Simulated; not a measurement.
Question: Nb (bcc (W type), Im-3m) is relaxed with the unnamed program at the PBEsol level (PAW). What lattice parameters of the conventional cell result?

Answer: a = 3.270 Å.

Measured, for comparison: a (Å) 3.294 [static lattice; 0 K; as given in Daniel Mejia-Rodriguez, S. B. Trickey, Physical review. B. (2018), arXiv:1807.09216] against 3.270. The calculation is for a static lattice.

The PBEsol relaxation kept the symmetry of its start. No spin polarisation was allowed.

Potentials: the earlier of the program's two PAW sets. The files were generated under PBE; for other functionals the program regenerates the frozen cores, and for LDA and PBEsol the local potential too.
